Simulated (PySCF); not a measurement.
C$_{3}$H$_{9}$N, triplet, at the geometry of the source list (a higher spin typed on purpose: for a closed-shell molecule this is an excited state) (in this run its highest filled SCF level lies above zero, so its values depend strongly on the basis, on diffuse functions most of all); X3LYP/6-31G run with PySCF.

PySCF was given this input:
```python
from pyscf import gto, scf, dft

mol = gto.M(
    atom='''
C    -0.35760000    1.30020000    0.29480000
N    -0.13680000   -0.12320000    0.43870000
C     1.26680000   -0.45270000    0.30920000
C    -0.94200000   -0.87700000   -0.49870000
H    -0.06670000    1.67800000   -0.69890000
H     0.22140000    1.82880000    1.05040000
H    -1.41340000    1.51470000    0.45250000
H     1.67370000   -0.20010000   -0.68350000
H     1.39910000   -1.52030000    0.47740000
H     1.83160000    0.09110000    1.06470000
H    -0.69290000   -0.65480000   -1.54910000
H    -0.79050000   -1.94100000   -0.32350000
H    -1.99270000   -0.64360000   -0.33410000
''',
    basis='6-31g',
    spin=2,
    verbose=5,
)

mf = dft.UKS(mol)
mf.xc = 'x3lyp'
mf.kernel()
mf.analyze()
```

Output, abridged:

```
PySCF version 2.14.0

[INPUT] verbose = 5
[INPUT] max_memory = 4000
[INPUT] num. atoms = 13
[INPUT] num. electrons = 34
[INPUT] charge = 0
[INPUT] spin (= nelec alpha-beta = 2S) = 2
[INPUT] symmetry False subgroup None
[INPUT] Mole.unit = angstrom
[INPUT] Symbol           X                Y                Z      unit          X                Y                Z       unit  Magmom
[...]
[INPUT] ---------------- BASIS SET ----------------
[INPUT] l, kappa, [nprim/nctr], expnt,             c_1 c_2 ...
[INPUT] N
[...]
                                627.4579          0.013995
                                142.9021          0.068587
                                40.23433          0.232241
                                12.82021          0.46907
                                4.390437          0.360455
[...]
                                2.71628           -0.169118
                                0.772218          1.145852
[...]
                                2.71628           0.323907
                                0.772218          0.740895
[...]
[INPUT] C
[...]
                                457.36951         0.0140373
                                103.94869         0.0688426
                                29.210155         0.2321844
                                9.286663          0.4679413
                                3.163927          0.362312
[...]
                                1.8812885         -0.1608542
                                0.5442493         1.1434564
[...]
                                1.8812885         0.316424
                                0.5442493         0.7443083
[...]
[INPUT] H
[...]
                                2.8253937         0.23472695
                                0.6401217         0.81375733
[...]
nuclear repulsion = 139.207885498508
number of shells = 38
number of NR pGTOs = 124
number of NR cGTOs = 54
basis = 6-31g
ecp = {}

******** <class 'pyscf.dft.uks.UKS'> ********
method = UKS
initial guess = minao
damping factor = 0
level_shift factor = 0
DIIS = <class 'pyscf.scf.diis.CDIIS'>
diis_start_cycle = 1
diis_space = 8
diis_damp = 0
SCF conv_tol = 1e-09
SCF conv_tol_grad = None
SCF max_cycles = 50
direct_scf = True
direct_scf_tol = 1e-13
number electrons alpha = 18  beta = 16
XC library pyscf.dft.libxc version 7.1.2
    S. Lehtola, C. Steigemann, M. J. T. Oliveira, and M. A. L. Marques,  SoftwareX 7, 1–5 (2018)
XC functionals = x3lyp
    X. Xu and W. A. Goddard,  Proc. Natl. Acad. Sci. U. S. A. 101, 2673 (2004)
radial grids:
    Treutler-Ahlrichs [JCP 102, 346 (1995); DOI:10.1063/1.469408] (M4) radial grids

becke partition: Becke, JCP 88, 2547 (1988); DOI:10.1063/1.454033
pruning grids: <function nwchem_prune>
grids dens level: 3
symmetrized grids: False
atomic radii adjust function: <function treutler_atomic_radii_adjust>
small_rho_cutoff = 0
Set gradient conv threshold to 3.16228e-05
atom C rad-grids = 75, ang-grids = [ 50  50  50  50  50  50  50  50  50  50  50  50  50  50  50  50  50  50
  50  50  50  50  86  86  86  86  86  86  86  86  86  86 266 266 266 266
 266 266 302 302 302 302 302 302 302 302 302 302 302 302 302 302 302 302
 302 302 302 302 266 266 266 266 266 266 266 266 266 266 266 266 266 266
 266 266 266]
atom N rad-grids = 75, ang-grids = [ 50  50  50  50  50  50  50  50  50  50  50  50  50  50  50  50  50  50
  50  50  50  50  50  86  86  86  86  86  86  86  86  86  86 266 266 266
 266 266 266 266 302 302 302 302 302 302 302 302 302 302 302 302 302 302
 302 302 302 302 302 302 266 266 266 266 266 266 266 266 266 266 266 266
 266 266 266]
atom H rad-grids = 50, ang-grids = [ 50  50  50  50  50  50  50  50  50  50  50  50  50  50  50  86  86  86
  86 266 266 266 266 266 302 302 302 302 302 302 302 302 302 302 302 302
 302 266 266 266 266 266 266 266 266 266 266 266 266 266]
tot_boxes 2925, boxes in each direction [13 13 11]
Padding 0 grids
tot grids = 144528
nelec by numeric integration = [16.99248526 16.99248526]
[...]
converged SCF energy = -174.07872165562  <S^2> = 2.0040151  2S+1 = 3.0026755
Total Energy =                        -174.078721655619773
[...]
10 H 1s          0.06850  -0.01091   0.00161   0.02180
10 H 2s         -0.09633   0.17228  -0.02544  -0.07600
11 H 1s         -0.02110  -0.00244   0.00517   0.00642
11 H 2s          0.13719   0.12183  -0.04659  -0.04005
12 H 1s         -0.02097  -0.00383  -0.00425   0.00642
12 H 2s          0.13684   0.13008   0.00939  -0.04004

To work with the spin densities directly, `use mulliken_meta_spin()` only printing them here.

 ** Mulliken spin pop alpha/beta on meta-lowdin orthogonal AOs **
 ** Mulliken Spin Density (per AO)  **
spin_pop of  0 C 1s        0.00000
spin_pop of  0 C 2s        0.03261
spin_pop of  0 C 3s        0.00166
spin_pop of  0 C 2px      -0.00474
spin_pop of  0 C 2py       0.07494
spin_pop of  0 C 2pz      -0.00104
spin_pop of  0 C 3px       0.00087
spin_pop of  0 C 3py       0.02265
spin_pop of  0 C 3pz       0.00059
spin_pop of  1 N 1s       -0.00001
spin_pop of  1 N 2s        0.11649
spin_pop of  1 N 3s        0.00321
spin_pop of  1 N 2px       0.07343
spin_pop of  1 N 2py       0.06281
spin_pop of  1 N 2pz       0.59437
spin_pop of  1 N 3px       0.00044
spin_pop of  1 N 3py       0.00037
spin_pop of  1 N 3pz       0.00404
spin_pop of  2 C 1s        0.00000
spin_pop of  2 C 2s        0.03261
spin_pop of  2 C 3s        0.00167
spin_pop of  2 C 2px       0.07348
spin_pop of  2 C 2py      -0.00294
spin_pop of  2 C 2pz      -0.00141
spin_pop of  2 C 3px       0.02188
spin_pop of  2 C 3py       0.00162
spin_pop of  2 C 3pz       0.00059
spin_pop of  3 C 1s        0.00000
spin_pop of  3 C 2s        0.03260
spin_pop of  3 C 3s        0.00166
spin_pop of  3 C 2px       0.01439
spin_pop of  3 C 2py       0.01205
spin_pop of  3 C 2pz       0.04267
spin_pop of  3 C 3px       0.00842
spin_pop of  3 C 3py       0.00736
spin_pop of  3 C 3pz       0.00831
spin_pop of  4 H 1s        0.10556
spin_pop of  4 H 2s        0.03047
spin_pop of  5 H 1s        0.04053
spin_pop of  5 H 2s        0.01851
spin_pop of  6 H 1s        0.04055
spin_pop of  6 H 2s        0.01852
spin_pop of  7 H 1s        0.10557
spin_pop of  7 H 2s        0.03046
spin_pop of  8 H 1s        0.04053
spin_pop of  8 H 2s        0.01851
spin_pop of  9 H 1s        0.04052
spin_pop of  9 H 2s        0.01851
spin_pop of  10 H 1s        0.10556
spin_pop of  10 H 2s        0.03045
spin_pop of  11 H 1s        0.04054
spin_pop of  11 H 2s        0.01851
spin_pop of  12 H 1s        0.04052
spin_pop of  12 H 2s        0.01851
 ** Mulliken Spin Density (per atom)  **
spin density of  0 C =      0.12755
spin density of  1 N =      0.85515
spin density of  2 C =      0.12749
spin density of  3 C =      0.12747
spin density of  4 H =      0.13603
spin density of  5 H =      0.05904
spin density of  6 H =      0.05907
spin density of  7 H =      0.13604
spin density of  8 H =      0.05904
spin density of  9 H =      0.05903
spin density of  10 H =      0.13602
spin density of  11 H =      0.05905
spin density of  12 H =      0.05904
 ** Mulliken pop alpha/beta on meta-lowdin orthogonal AOs **
 ** Mulliken pop       alpha | beta **
In total            18.00000 | 16.00000
 ** Mulliken atomic charges   ( Nelec_alpha | Nelec_beta ) **
charge of  0C =     -0.32618  (     3.22686      3.09932 )
charge of  1N =      0.17250  (     3.84132      2.98617 )
charge of  2C =     -0.32613  (     3.22681      3.09932 )
charge of  3C =     -0.32614  (     3.22680      3.09934 )
charge of  4H =      0.09564  (     0.52019      0.38417 )
charge of  5H =      0.08649  (     0.48628      0.42723 )
charge of  6H =      0.08648  (     0.48629      0.42723 )
charge of  7H =      0.09565  (     0.52019      0.38416 )
charge of  8H =      0.08649  (     0.48627      0.42724 )
charge of  9H =      0.08652  (     0.48626      0.42723 )
charge of  10H =      0.09568  (     0.52017      0.38415 )
charge of  11H =      0.08648  (     0.48628      0.42723 )
charge of  12H =      0.08651  (     0.48626      0.42723 )
Dipole moment(X, Y, Z, Debye): -0.00389, -0.00403,  0.01224
```
